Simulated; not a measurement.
## Ladder of methods for the band gap of skutterudite CoSb₃

Reference value: 0.63 eV (measured, temperature not stated, not corrected to a static lattice; as tabulated in Kim et al. (2020), doi:10.1038/s41597-020-00723-8).

Q: Which of these levels comes closest to the reference?
(A) HSE06+SOC
(B) PBE+SOC
(C) LDA+SOC

A: A, HSE06+SOC

| level (code) | value (eV) | difference (eV) |
|---|---|---|
| LDA+SOC | 0.11 (direct) | -0.52 |
| PBE+SOC | 0.21 (direct) | -0.42 |
| HSE06+SOC | 0.55 (indirect) | -0.08 |

Published measured gaps of CoSb₃ scatter widely with sample and technique, so this ranking holds for the reference value given above. The best agreement in this table is that of HSE06+SOC (-0.08 eV). LDA+SOC (-0.52 eV) misses by most.

Semilocal Kohn–Sham gaps run low as a rule, and all computed values are for a static lattice, while measured ones hold electron–phonon shifts unless said otherwise.  All values are at the same measured cell, but the Sb positions within it differ between the HSE06+SOC run and the other two. The gap of CoSb₃ is sensitive to these positions, so part of the step to HSE06+SOC may come from the structure. Cutoffs and k meshes differ between the levels. The HSE06+SOC gap is read off its 4×4×4 mesh alone, so the true indirect gap at that level may be smaller; for LDA+SOC and PBE+SOC the band edges were also searched between mesh points. The program's density-functional and Hartree–Fock values are scalar-relativistic unless marked +SOC, with PAW data made under PBE.

Differences are worked out from the printed values.
